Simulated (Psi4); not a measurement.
**CH3N (methanimine) at BHLYP/cc-pVTZ**

Aim: the vertical ionisation energy of CH3N (methanimine) at BHLYP/cc-pVTZ, from 2 runs. The job is set up through a Python script.

Program for the calculation: Psi4 1.11.

6 further runs of the same task are left out: 3 that didn't finish, 3 set aside as unsound or not needed.

**The experiment to reproduce.**

From NIST CCCBDB, for the gas: dipole moment 2 D.

The runs below are set against these values where they give the same quantity.

## 1. The molecule

The species is CH3N (5 atoms), meant as a singlet with charge 0. As SMILES, `C=N`. Geometry: relaxed at PBE0-D4/def2-TZVP.

Bond lengths: C1–N2 1.261 Å, C1–H3 1.096 Å, C1–H4 1.092 Å, N2–H5 1.021 Å. Angles: C1–N2–H5 111.0°, N2–C1–H3 124.9°, N2–C1–H4 118.8°, H3–C1–H4 116.3°.

## 2. The energy at BHLYP/cc-pVTZ

job.py reads:

```python
import psi4

psi4.set_memory(1600000000)
psi4.set_num_threads(1)
psi4.core.set_output_file('ch3n.out', False)

mol = psi4.geometry("""
C     -0.037200    -0.386500     0.038000
N      0.623200     0.654300    -0.225900
H     -1.090200    -0.400600     0.342700
H      0.457500    -1.356900    -0.036200
H      0.046700     1.489800    -0.118600
symmetry c1
""")

psi4.set_options({
    'reference': 'rks',
    'puream': True,
    'e_convergence': 1e-09,
    'd_convergence': 1e-08,
    'scf_type': 'pk',
    'dft_radial_points': 99,
    'dft_spherical_points': 590,
})

e, wfn = psi4.energy('bhhlyp/cc-pVTZ', molecule=mol, return_wfn=True)
psi4.oeprop(wfn, 'MULLIKEN_CHARGES', 'DIPOLE', 'LOWDIN_CHARGES', title='BHHLYP')
print(f'total energy {e:.8f} hartree = {e * 27.211386:.5f} eV')
```

The run is started by

```sh
$ python job.py
```

ch3n.out:

```text
[...]
  Running in c1 symmetry.
[...]
  Nuclear repulsion =   33.051917185351492
[...]
  Multiplicity = 1
[...]
  Nalpha       = 8
  Nbeta        = 8
[...]
    Number of basis functions: 102
[...]
   @RKS iter   1:   -94.47653417045791   -4.61485e-01   5.22103e-03 ADIIS/DIIS
[...]
   @RKS iter  10:   -94.60451034026575   -6.92069e-12   4.22578e-09 DIIS
[...]
    Orbital Energies [Eh]
    ---------------------
    Doubly Occupied:
       1A    -14.797287     2A    -10.633353     3A     -1.032308
       4A     -0.713917     5A     -0.582145     6A     -0.505338
       7A     -0.390133     8A     -0.339769
[...]
  @RKS Final Energy:   -94.60451034026575
   => Energetics <=
    Nuclear Repulsion Energy =             33.0519171853514919
    One-Electron Energy =                -192.3211282924782779
    Two-Electron Energy =                  71.6146981348791059
    DFT Exchange-Correlation Energy =      -6.9499973680180709
    Empirical Dispersion Energy =           0.0000000000000000
    VV10 Nonlocal Energy =                  0.0000000000000000
    Total Energy =                        -94.6045103402657475
[...]
 Multipole Moments:
 ------------------------------------------------------------------------------------
     Multipole            Electronic (a.u.)      Nuclear  (a.u.)        Total (a.u.)
 ------------------------------------------------------------------------------------
 L = 1.  Multiply by 2.5417464519 to convert [e a0] to [Debye]
 Dipole X            :          0.5481057           -1.2954626           -0.7473569
 Dipole Y            :          0.4868617           -0.6646495           -0.1777878
 Dipole Z            :         -0.1924342            0.4205186            0.2280844
 Magnitude           :                                                    0.8013572
[...]
  Mulliken Charges: (a.u.)
   Center  Symbol    Alpha    Beta     Spin     Total
       1     C     3.04443  3.04443  0.00000 -0.08885
       2     N     3.62938  3.62938  0.00000 -0.25876
       3     H     0.46029  0.46029  0.00000  0.07943
       4     H     0.44211  0.44211  0.00000  0.11578
       5     H     0.42379  0.42379  0.00000  0.15241
   Total alpha =  8.00000, Total beta =  8.00000, Total charge =  0.00000
  Lowdin Charges: (a.u.)
   Center  Symbol    Alpha    Beta     Spin     Total
       1     C     3.00599  3.00599  0.00000 -0.01198
[...]
```

Standard output:

```text
total energy -94.60451034 hartree = -2574.31985 eV
```

It took 38 s on 1 thread of AMD EPYC (Zen 3), shared host; peak memory 0.71 GiB.

## 3. The doublet cation: energy and forces at UBHLYP/cc-pVTZ

ch3n.py reads:

```python
import psi4

psi4.set_memory(1600000000)
psi4.set_num_threads(1)
psi4.core.set_output_file('ch3n.out', False)

mol = psi4.geometry("""
1 2
C
N 1 1.26057
H 1 1.096289 2 124.89042
H 1 1.091746 3 116.2758 2 179.9989
H 2 1.020748 1 110.97286 4 179.99943
symmetry c1
no_reorient
no_com
""")

options = {'basis': 'cc-pVTZ', 'reference': 'uks', 'puream': True, 'e_convergence': 1e-09, 'd_convergence': 1e-08, 'scf_type': 'pk', 'dft_radial_points': 99, 'dft_spherical_points': 590, 'maxiter': 100}
psi4.set_options(options)

energy_value, wavefunction = psi4.gradient("bhhlyp", return_wfn=True)
psi4.oeprop(wavefunction, "MULLIKEN_CHARGES", "WIBERG_LOWDIN_INDICES", "DIPOLE", title="BHHLYP")
print('gradient / Eh bohr^-1')
print(energy_value.np.round(6))
print(f'energy = {wavefunction.energy():.10f} Eh')
```

The run is started by

```sh
$ python ch3n.py
```

ch3n.out, shortened:

```text
[...]
  Running in c1 symmetry.
[...]
  Nuclear repulsion =   33.051912446804280
[...]
  Multiplicity = 2
[...]
  Nalpha       = 8
  Nbeta        = 7
[...]
    Number of basis functions: 102
[...]
   @UKS iter   1:   -94.17908118212861   -1.64032e-01   2.54159e-03 DIIS/ADIIS
[...]
   @UKS iter  14:   -94.22075300023172   -2.03357e-11   5.40560e-09 DIIS
[...]
   @S^2 Observed:                7.709481131E-01
[...]
  @UKS Final Energy:   -94.22075300023172
   => Energetics <=
    Nuclear Repulsion Energy =             33.0519124468042804
    One-Electron Energy =                -186.7863149805928629
    Two-Electron Energy =                  66.2806443049649374
    DFT Exchange-Correlation Energy =      -6.7669947714080889
    Empirical Dispersion Energy =           0.0000000000000000
    VV10 Nonlocal Energy =                  0.0000000000000000
    Total Energy =                        -94.2207530002317242
[...]
  -Total Gradient:
     Atom            X                  Y                   Z
    ------   -----------------  -----------------  -----------------
       1        0.000002398450     0.057603951437    -0.027070066943
       2       -0.000001003787    -0.061831190059     0.082871009667
       3       -0.000000134364    -0.004311885447    -0.011381566322
       4       -0.000000889584    -0.002898701230     0.001332099048
       5       -0.000000370759     0.011438256320    -0.045751016693
[...]
 Multipole Moments:
 ------------------------------------------------------------------------------------
     Multipole            Electronic (a.u.)      Nuclear  (a.u.)        Total (a.u.)
 ------------------------------------------------------------------------------------
 L = 1.  Multiply by 2.5417464519 to convert [e a0] to [Debye]
 Dipole X            :          0.0000077            0.0000079            0.0000156
 Dipole Y            :         -0.2774585            0.7525340            0.4750755
 Dipole Z            :          0.8720093           -1.3154888           -0.4434796
 Magnitude           :                                                    0.6499007
[...]
  Mulliken Charges: (a.u.)
   Center  Symbol    Alpha    Beta     Spin     Total
       1     C     2.88433  3.02907 -0.14475  0.08660
       2     N     3.89350  2.96263  0.93087  0.14388
       3     H     0.42851  0.32755  0.10096  0.24393
[...]
```

Standard output:

```text
gradient / Eh bohr^-1
[[ 2.0000e-06  5.7604e-02 -2.7070e-02]
 [-1.0000e-06 -6.1831e-02  8.2871e-02]
 [-0.0000e+00 -4.3120e-03 -1.1382e-02]
 [-1.0000e-06 -2.8990e-03  1.3320e-03]
 [-0.0000e+00  1.1438e-02 -4.5751e-02]]
energy = -94.2207530002 Eh
```

Run time: 99 s. Hardware: 1 thread of AMD EPYC (Zen 3), shared host; peak memory 0.7 GiB.

## 4. Outcome

At BHLYP/cc-pVTZ:

| quantity | value |
| --- | --- |
| singlet CH3N: total energy | -94.60451 Eh |
| singlet CH3N: dipole moment | 2.04 D |
| singlet CH3N: HOMO energy | -9.25 eV |
| singlet CH3N: LUMO energy | 0.93 eV |
| singlet CH3N: HOMO–LUMO gap | 10.18 eV |
| doublet cation: total energy | -94.22075 Eh |
| doublet cation: HOMO energy (highest over α and β) | -19.64 eV |
| doublet cation: LUMO energy (lowest over α and β) | -11.69 eV |
| doublet cation: ⟨S²⟩ | 0.771 |
| doublet cation: largest force on an atom | 5.317 eV/Å |
| vertical ionisation energy (to the doublet cation) | 10.443 eV |

In words: Removing an electron at fixed nuclei costs 10.44 eV (1008 kJ/mol). The negative HOMO energy of the first species, 9.25 eV, lies 1.20 eV below that difference. At BHLYP/cc-pVTZ: The measured dipole moment is 2.00 D (NIST CCCBDB); the computed value is 0.04 D (1.8 %) too high. Mulliken charges (doublet cation) run from +0.09 on C1 to +0.28 on H5.
